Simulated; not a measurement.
**NaC (quartet): one geometry, many settings at distance C1–Na2 = 4.100 Å**

Aim: run NaC (quartet) at one geometry under a spread of methods and options, and see what each costs and gives.

Computed with an electronic-structure code, Gaussian basis. Level: the settings change from run to run.

55 further runs of the same task are left out: 42 for a known fault of the program, 10 that didn't finish, 3 set aside as unsound or not needed. Runs told in other sessions of the task aren't counted.

### Step 1. The geometry

The geometry derives from a PBE0/def2-TZVP stationary point (not a proven minimum). One bond is set to the value named and the two fragments are kept rigid.

2 atoms, charge 0, spin multiplicity 4.

Atoms are counted from 1 here; the program's logs count them from 0.

No contacts short enough for the rule that draws bonds.

### Step 2. CASCI(3,7)/def2-SVP

Input file in.yaml:

```yaml
crystal:
  periodic: [false, false, false]
  atoms:
    - {symbol: C, position_ang: [0.000000, 0.000000, 0.000000]}
    - {symbol: Na, position_ang: [0.000000, 0.000000, 4.100000]}
basis:
  gaussian: {orbitals: def2-SVP}
magnetization: {spin_polarized: false, initial_magnetization: 3}
correlation: {active_space: {window: {electrons: 3, orbitals: 7}, fixed_orbitals: true}}
output: {forces: true}
```

Started as:

```console
$ dft run in.yaml --threads 1 --pin off --events-out ev --progress --plain --max-ram 2393MiB
```

What it wrote:

```text
Functional definition: HF
  name "HF"
  cite "Fock, Z. Phys. 61, 126 (1930) doi:10.1007/BF01340294"
  parent pbe
  exchange = exact_x
  correlation = 0
279 factors; integrals over basis functions are off by at most 1.0e-3 eV
mean field evaluation 1: about -5425.8150 eV, gradient 7.9e0 eV
mean field evaluation 2: about -5425.8176 eV, gradient 8.0e0 eV
mean field evaluation 4: about -5425.2904 eV, gradient 1.0e1 eV
mean field evaluation 8: about -5426.8818 eV, gradient 6.9e-1 eV
mean field evaluation 16: about -5426.9104 eV, gradient 2.0e-6 eV
mean field evaluation 32: about -5426.8289 eV, gradient 5.0e-5 eV
mean field evaluation 64: about -5426.8338 eV, gradient 1.7e-1 eV
mean field evaluation 96: about -5419.6596 eV, gradient 1.4e1 eV
mean field evaluation 128: about -5426.9071 eV, gradient 2.5e-1 eV
mean field evaluation 160: about -5426.8289 eV, gradient 1.8e-6 eV
mean field -5426.91044464 eV, -199.4352803485 hartree, gradient 2.2e-6 eV, S^2 3.750000; 14 other end points of the search recorded, 0 dependent functions left out
reference -5426.91044464 eV, -199.4352803485 hartree; 10, 7 occupied and 19, 22 virtual orbitals, 279 factors
state -5426.91595616 eV, -199.4354828930 hartree
the calculation of the forces begins
Total energy: -5426.91595616 eV, -199.4354828930 hartree
Atom 0 at     0.000000     0.000000     0.000000 Å, force     0.000000     0.000000     0.094089 eV/Å
Atom 1 at     0.000000     0.000000     4.100000 Å, force    -0.000000    -0.000000    -0.094089 eV/Å
Dipole moment:    -0.000000    -0.000000     0.347574 e Å
```

Run time: 0.48 s. Hardware: 1 thread of Arm Neoverse V1, shared host.

From the report: 12 determinants; active occupations 1.00, 1.00, 1.00, 0.00, 0.00, 0.00, 0.00.

### Step 3. HF (UHF)/def2-SVP

Input file in.yaml:

```yaml
crystal:
  periodic: [false, false, false]
  atoms:
    - {symbol: C, position_ang: [0.000000, 0.000000, 0.000000]}
    - {symbol: Na, position_ang: [0.000000, 0.000000, 4.100000]}
basis:
  gaussian: {orbitals: def2-SVP}
magnetization: {spin_polarized: true, initial_magnetization: 3}
hamiltonian: {xc: hf}
accuracy: high
output: {orbitals: {seedname: orbitals}}
```

Same command.

What it wrote, cut to the lines that bear on the results:

```text
Functional definition: HF
  name "HF"
  cite "Fock, Z. Phys. 61, 126 (1930) doi:10.1007/BF01340294"
  parent pbe
[...]
474 factors; integrals over basis functions are off by at most 4.5e-9 eV
[...]
mean field -5427.01618135 eV, -199.4391661008 hartree, gradient 9.4e-8 eV, S^2 3.757240; 4 other end points of the search recorded, 0 dependent functions left out
reference -5427.01618135 eV, -199.4391661008 hartree; 10, 7 occupied and 19, 22 virtual orbitals, 474 factors
Total energy: -5427.01618135 eV, -199.4391661008 hartree
```

Wall time 0.42 s (1 thread of Arm Neoverse V1, shared host).

From the report: ⟨S²⟩ of the determinant 3.757 (pure quartet: 3.75).

### Step 4. MRCISD+Q(relaxed)(5,7)/def2-SVPD

Input file in.yaml:

```yaml
crystal:
  periodic: [false, false, false]
  atoms:
    - {symbol: C, position_ang: [0.000000, 0.000000, 0.000000]}
    - {symbol: Na, position_ang: [0.000000, 0.000000, 4.100000]}
basis:
  gaussian: {orbitals: def2-SVPD}
magnetization: {spin_polarized: false, initial_magnetization: 3}
correlation: {method: fic_mrcisd_q_relaxed, electrons: outside_noble_gas, active_space: {window: {electrons: 5, orbitals: 7}}}
```

Launched as before.

What it wrote, cut to the lines that bear on the results:

```text
Functional definition: HF
  name "HF"
  cite "Fock, Z. Phys. 61, 126 (1930) doi:10.1007/BF01340294"
  parent pbe
[...]
361 factors; integrals over basis functions are off by at most 9.0e-4 eV
[...]
mean field -5426.92562796 eV, -199.4358383251 hartree, gradient 3.2e-6 eV, S^2 3.750000; 16 other end points of the search recorded, 0 dependent functions left out
reference -5426.92562796 eV, -199.4358383251 hartree; 10, 7 occupied and 28, 31 virtual orbitals, 361 factors
state -5427.98483029 eV, -199.4747632929 hartree
contracted CI cycle   1: correlation 0.00000000 eV, 0.0000000000 hartree, residual 8.07e0 eV
contracted CI cycle   2: correlation -1.12562923 eV, -0.0413661111 hartree, residual 2.02e0 eV
contracted CI cycle   3: correlation -1.19884520 eV, -0.0440567484 hartree, residual 1.11e0 eV
contracted CI cycle   4: correlation -1.22581635 eV, -0.0450479201 hartree, residual 5.65e-1 eV
[...]
contracted CI cycle   6: correlation -1.24906217 eV, -0.0459021881 hartree, residual 3.72e-1 eV
contracted CI cycle   7: correlation -1.25190082 eV, -0.0460065066 hartree, residual 1.78e-1 eV
contracted CI cycle   8: correlation -1.25242253 eV, -0.0460256790 hartree, residual 6.52e-2 eV
contracted CI cycle   9: correlation -1.25250361 eV, -0.0460286588 hartree, residual 2.64e-2 eV
contracted CI cycle  10: correlation -1.25251473 eV, -0.0460290673 hartree, residual 1.12e-2 eV
contracted CI cycle  11: correlation -1.25251693 eV, -0.0460291480 hartree, residual 4.71e-3 eV
contracted CI cycle  12: correlation -1.25251735 eV, -0.0460291636 hartree, residual 2.67e-3 eV
contracted CI cycle  13: correlation -1.25251746 eV, -0.0460291676 hartree, residual 9.84e-4 eV
contracted CI cycle  14: correlation -1.25251747 eV, -0.0460291682 hartree, residual 3.56e-4 eV
state -5427.98483029 eV, -199.4747632929 hartree; corrected -5429.28951688 eV, -199.5227096406 hartree
Total energy: -5429.28951688 eV, -199.5227096406 hartree
```

Wall time 5 s (1 thread of Arm Neoverse V1, shared host).

From the report: 65 determinants; active occupations 1.95, 1.00, 1.00, 1.00, 0.04, 0.01, 0.01.

### Step 5. CCSD on ROHF/6-31++G**

Input file in.yaml:

```yaml
crystal:
  periodic: [false, false, false]
  atoms:
    - {symbol: C, position_ang: [0.000000, 0.000000, 0.000000]}
    - {symbol: Na, position_ang: [0.000000, 0.000000, 4.100000]}
basis:
  gaussian: {orbitals: "6-31++G**"}
magnetization: {spin_polarized: false, initial_magnetization: 3}
correlation: {method: ccsd, electrons: valence}
output: {forces: true}
```

The command is unchanged.

What it wrote, cut to the lines that bear on the results:

```text
Functional definition: HF
  name "HF"
  cite "Fock, Z. Phys. 61, 126 (1930) doi:10.1007/BF01340294"
  parent pbe
[...]
358 factors; integrals over basis functions are off by at most 4.3e-4 eV
[...]
mean field -5429.28746467 eV, -199.5226342234 hartree, gradient 7.6e-6 eV, S^2 3.750000; 19 other end points of the search recorded, 0 dependent functions left out
[...]
determinant -5429.28746467 eV, -199.5226342234 hartree, with singles and doubles -5431.48541871 eV, -199.6034075445 hartree
determinant -5429.20603179 eV, -199.5196416203 hartree, with singles and doubles -5431.34306601 eV, -199.5981761792 hartree
determinant -5427.28847782 eV, -199.4491728115 hartree, with singles and doubles -5429.40475394 eV, -199.5269445247 hartree
determinant -5427.20280256 eV, -199.4460243040 hartree, with singles and doubles -5429.32132526 eV, -199.5238785773 hartree
[...]
determinant -5429.28746467 eV, -199.5226342234 hartree, with singles and doubles -5431.53793650 eV, -199.6053375376 hartree
determinant -5429.20603179 eV, -199.5196416203 hartree, with singles and doubles -5431.35231867 eV, -199.5985162084 hartree
2 core orbitals not correlated: weight in the atoms' cores, before any rotation towards them, 1.000 or more for the frozen orbitals, at most 0.000 for the correlated occupied ones
reference -5429.28746467 eV, -199.5226342234 hartree; 8, 5 occupied and 32, 35 virtual orbitals, 358 factors
second order -1.59038123 eV of doubles, -0.06860980 eV of singles
cycle   1  -2.25047090 eV  change    9.3e-7 eV  update   2.6e-6
[...]
cycle   8  -2.25047139 eV  change   -4.8e-9 eV  update   4.6e-8
[...]
Total energy: -5431.53793606 eV, -199.6053375217 hartree
Atom 0 at     0.000000     0.000000     0.000000 Å, force     0.000000     0.000000     0.335269 eV/Å
Atom 1 at     0.000000     0.000000     4.100000 Å, force    -0.000000    -0.000000    -0.335269 eV/Å
Dipole moment:     0.000000     0.000000     1.018921 e Å
```

It took 8 s on 1 thread of Arm Neoverse V1, shared host.

From the report: correlation -2.2505 eV; T1 0.050; largest double amplitude 0.05.

### Step 6. CASSCF(5,5)/cc-pVDZ

Input file in.yaml:

```yaml
crystal:
  periodic: [false, false, false]
  atoms:
    - {symbol: C, position_ang: [0.000000, 0.000000, 0.000000]}
    - {symbol: Na, position_ang: [0.000000, 0.000000, 4.100000]}
basis:
  gaussian: {orbitals: cc-pVDZ, fitting: {mean_field: def2-universal-jkfit}}
magnetization: {spin_polarized: false, initial_magnetization: 3}
hamiltonian: {pseudopotentials: {relativity: none}}
correlation: {active_space: {window: {electrons: 5, orbitals: 5}}}
scf: {lower_state_search: off}
```

Same command.

What it wrote:

```text
Functional definition: HF
  name "HF"
  cite "Fock, Z. Phys. 61, 126 (1930) doi:10.1007/BF01340294"
  parent pbe
  exchange = exact_x
  correlation = 0
these checks for a lower state are left out or cut short: stability, starts, cluster_reference, orbital_swaps, neighbouring_geometries, increment
187 factors; integrals over basis functions are off by at most 2.0e-1 eV
mean field evaluation 1: about -5428.5429 eV, gradient 7.7e0 eV
mean field evaluation 2: about -5396.1679 eV, gradient 3.0e1 eV
mean field evaluation 4: about -5427.9158 eV, gradient 1.1e1 eV
mean field evaluation 8: about -5429.6735 eV, gradient 1.9e-1 eV
mean field -5429.67383452 eV, -199.5368330536 hartree, gradient 4.7e-7 eV, S^2 3.750000; 0 other end points of the search recorded, 0 dependent functions left out
reference -5429.67383452 eV, -199.5368330536 hartree; 10, 7 occupied and 22, 25 virtual orbitals, 187 factors
state -5430.16816096 eV, -199.5549992150 hartree
Total energy: -5430.16816096 eV, -199.5549992150 hartree
Checks for a lower state left out: stability, starts, cluster_reference, orbital_swaps, neighbouring_geometries, increment
```

Run time: 0.15 s. Hardware: 1 thread of Arm Neoverse V1, shared host.

From the report: 25 determinants; active occupations 1.96, 1.00, 1.00, 1.00, 0.04.

### Step 7. CCSDT(Q)/6-31G

Input file in.yaml:

```yaml
crystal:
  periodic: [false, false, false]
  atoms:
    - {symbol: C, position_ang: [0.000000, 0.000000, 0.000000]}
    - {symbol: Na, position_ang: [0.000000, 0.000000, 4.100000]}
basis:
  gaussian: {orbitals: 6-31G}
magnetization: {spin_polarized: false, initial_magnetization: 3}
hamiltonian: {xc: {name: PBE0}, pseudopotentials: {relativity: scalar}}
correlation: {method: ccsdt_q, electrons: outside_noble_gas}
output: {forces: true}
```

Same command.

What it wrote, cut to the lines that bear on the results:

```text
Functional definition: PBE0
  name "PBE0"
  cite "Adamo & Barone, J. Chem. Phys. 110, 6158 (1999) doi:10.1063/1.478522"
  cite "Perdew, Burke & Ernzerhof, Phys. Rev. Lett. 77, 3865 (1996) doi:10.1103/PhysRevLett.77.3865"
  parent pbe
[...]
433 factors; integrals over basis functions are off by at most 1.2e-7 eV
[...]
mean field -5447.11713074 eV, -200.1778623660 hartree, gradient 3.1e-6 eV, S^2 3.750000; 4 other end points of the search recorded, 0 dependent functions left out
[...]
6 core orbitals not correlated: weight in the atoms' cores, before any rotation towards them, 1.000 or more for the frozen orbitals, at most 0.000 for the correlated occupied ones
reference -5434.40619283 eV, -199.7107440136 hartree; 4, 1 occupied and 12, 15 virtual orbitals, 433 factors
second order -0.88204084 eV of doubles, -0.17462562 eV of singles
cycle   1  -1.22787673 eV  change   -2.6e-1 eV  update   6.6e-2
[...]
cycle  30  -1.50537718 eV  change   -4.4e-8 eV  update   4.3e-8
perturbative correction -0.00057016 eV, -0.0000209528 hartree
WARN: these amplitudes may be one of several solutions (largest doubles amplitude 0.08, level shift 1.82 eV)
[...]
Total energy: -5435.91214016 eV, -199.7660865573 hartree
Relativity: scalar
Atom 0 at     0.000000     0.000000     0.000000 Å, force     0.000000     0.000000     0.173143 eV/Å
Atom 1 at     0.000000     0.000000     4.100000 Å, force     0.000000     0.000000    -0.173143 eV/Å
Dipole moment:     0.000000    -0.000000     0.393331 e Å
```

Wall time 9 s (1 thread of Arm Neoverse V1, shared host).

From the report: correlation -1.5059 eV; T1 0.098; largest double amplitude 0.08. The orbitals are Kohn-Sham ones, so correlation energy and T1 don't compare with those on Hartree-Fock orbitals. The report flags that the cluster equations may have other roots.

### Step 8. MP2 on ROHF/def2-SVPD

Input file in.yaml:

```yaml
crystal:
  periodic: [false, false, false]
  atoms:
    - {symbol: C, position_ang: [0.000000, 0.000000, 0.000000]}
    - {symbol: Na, position_ang: [0.000000, 0.000000, 4.100000]}
basis:
  gaussian: {orbitals: def2-SVPD}
magnetization: {spin_polarized: false, initial_magnetization: 3}
correlation: {method: mp2, electrons: valence}
```

Same command.

What it wrote, cut to the lines that bear on the results:

```text
Functional definition: HF
  name "HF"
  cite "Fock, Z. Phys. 61, 126 (1930) doi:10.1007/BF01340294"
  parent pbe
[...]
361 factors; integrals over basis functions are off by at most 9.0e-4 eV
[...]
mean field -5426.92562796 eV, -199.4358383251 hartree, gradient 3.2e-6 eV, S^2 3.750000; 16 other end points of the search recorded, 0 dependent functions left out
[...]
2 core orbitals not correlated: weight in the atoms' cores, before any rotation towards them, 1.000 or more for the frozen orbitals, at most 0.000 for the correlated occupied ones
reference -5426.92562796 eV, -199.4358383251 hartree; 8, 5 occupied and 28, 31 virtual orbitals, 361 factors
second order -1.60507347 eV of doubles, -0.07983285 eV of singles
Total energy: -5428.61053428 eV, -199.4977574905 hartree
```

Run time: 1.2 s. Hardware: 1 thread of Arm Neoverse V1, shared host.

### Step 9. MRCISD+Q(3,7)/def2-SVP

Input file in.yaml:

```yaml
crystal:
  periodic: [false, false, false]
  atoms:
    - {symbol: C, position_ang: [0.000000, 0.000000, 0.000000]}
    - {symbol: Na, position_ang: [0.000000, 0.000000, 4.100000]}
basis:
  gaussian: {orbitals: def2-SVP}
magnetization: {spin_polarized: false, initial_magnetization: 3}
hamiltonian: {pseudopotentials: {relativity: scalar}}
correlation: {method: fic_mrcisd_q, electrons: outside_noble_gas, active_space: {window: {electrons: 3, orbitals: 7}}}
accuracy: high
```

Launched as before.

What it wrote, cut to the lines that bear on the results:

```text
Functional definition: HF
  name "HF"
  cite "Fock, Z. Phys. 61, 126 (1930) doi:10.1007/BF01340294"
  parent pbe
[...]
474 factors; integrals over basis functions are off by at most 5.2e-9 eV
[...]
mean field -5432.54781622 eV, -199.6424499329 hartree, gradient 2.0e-8 eV, S^2 3.750000; 14 other end points of the search recorded, 0 dependent functions left out
reference -5432.54781622 eV, -199.6424499329 hartree; 10, 7 occupied and 19, 22 virtual orbitals, 474 factors
state -5432.71236640 eV, -199.6484970403 hartree
contracted CI cycle   1: correlation 0.00000000 eV, 0.0000000000 hartree, residual 1.06e1 eV
contracted CI cycle   2: correlation -1.76166142 eV, -0.0647398632 hartree, residual 2.07e0 eV
contracted CI cycle   3: correlation -1.88982866 eV, -0.0694499222 hartree, residual 1.06e0 eV
contracted CI cycle   4: correlation -1.91277382 eV, -0.0702931414 hartree, residual 2.91e-1 eV
[...]
contracted CI cycle  11: correlation -1.91520282 eV, -0.0703824054 hartree, residual 1.18e-3 eV
contracted CI cycle  12: correlation -1.91520288 eV, -0.0703824075 hartree, residual 7.44e-4 eV
contracted CI cycle  13: correlation -1.91520289 eV, -0.0703824082 hartree, residual 3.20e-4 eV
contracted CI cycle  14: correlation -1.91520290 eV, -0.0703824083 hartree, residual 1.11e-4 eV
contracted CI cycle  15: correlation -1.91520290 eV, -0.0703824083 hartree, residual 4.30e-5 eV
contracted CI cycle  16: correlation -1.91520290 eV, -0.0703824083 hartree, residual 1.46e-5 eV
contracted CI cycle  17: correlation -1.91520290 eV, -0.0703824083 hartree, residual 5.01e-6 eV
contracted CI cycle  18: correlation -1.91520290 eV, -0.0703824083 hartree, residual 2.28e-6 eV
contracted CI cycle  19: correlation -1.91520290 eV, -0.0703824083 hartree, residual 8.79e-7 eV
state -5432.71236640 eV, -199.6484970403 hartree; corrected -5434.71443164 eV, -199.7220715810 hartree
Total energy: -5434.71443164 eV, -199.7220715810 hartree
Relativity: scalar
```

Run time: 4.2 s. Hardware: 1 thread of Arm Neoverse V1, shared host.

From the report: 20 determinants; active occupations 1.00, 0.99, 0.99, 0.01, 0.01, 0.00, 0.00.

### Step 10. MP2 on UHF/def2-SVP

Input file in.yaml:

```yaml
crystal:
  periodic: [false, false, false]
  atoms:
    - {symbol: C, position_ang: [0.000000, 0.000000, 0.000000]}
    - {symbol: Na, position_ang: [0.000000, 0.000000, 4.100000]}
basis:
  gaussian: {orbitals: def2-SVP}
magnetization: {spin_polarized: true, initial_magnetization: 3}
correlation: {method: mp2, electrons: all}
```

Same command.

What it wrote, cut to the lines that bear on the results:

```text
Functional definition: HF
  name "HF"
  cite "Fock, Z. Phys. 61, 126 (1930) doi:10.1007/BF01340294"
  parent pbe
[...]
279 factors; integrals over basis functions are off by at most 1.0e-3 eV
[...]
mean field -5427.01615380 eV, -199.4391650885 hartree, gradient 3.0e-6 eV, S^2 3.757239; 15 other end points of the search recorded, 0 dependent functions left out
reference -5427.01615380 eV, -199.4391650885 hartree; 10, 7 occupied and 19, 22 virtual orbitals, 279 factors
second order -1.48925994 eV of doubles, -0.00000000 eV of singles
Total energy: -5428.50541374 eV, -199.4938943818 hartree
```

Run time: 0.57 s. Hardware: 1 thread of Arm Neoverse V1, shared host.

From the report: ⟨S²⟩ of the determinant 3.757 (pure quartet: 3.75).

### Step 11. The runs in one table

 † marks a result that the program doubts.

```tsv
level	correlated	functions	energy (eV)	time
CASCI(3,7)/def2-SVP		29	-5426.9160	0.48 s
HF (UHF)/def2-SVP		29	-5427.0162	0.42 s
MRCISD+Q(relaxed)(5,7)/def2-SVPD	outside noble gas	38	-5429.2895	5 s
CCSD on ROHF/6-31++G**	valence	42	-5431.5379	8 s
CASSCF(5,5)/cc-pVDZ		32	-5430.1682	0.15 s
CCSDT(Q)/6-31G (on PBE0 orbitals, relativity set) †	outside noble gas	22	-5435.9121	9 s
MP2 on ROHF/def2-SVPD	valence	38	-5428.6105	1.2 s
MRCISD+Q(3,7)/def2-SVP (relativity set)	outside noble gas	29	-5434.7144	4.2 s
MP2 on UHF/def2-SVP	all	29	-5428.5054	0.57 s
```

### Step 12. Summary of results

| quantity | value |
| --- | --- |
| runs | 9 |
| quickest | CASSCF(5,5)/cc-pVDZ, 0.15 s |
| slowest | CCSDT(Q)/6-31G (on PBE0 orbitals, relativity set) †, 9 s |

In words: Total energies in different bases, with other cores or another treatment of relativity can't be set against each other. CCSDT(Q)/6-31G (on PBE0 orbitals, relativity set) † took 60 times as long as CASSCF(5,5)/cc-pVDZ; the jobs differ in more than the method.
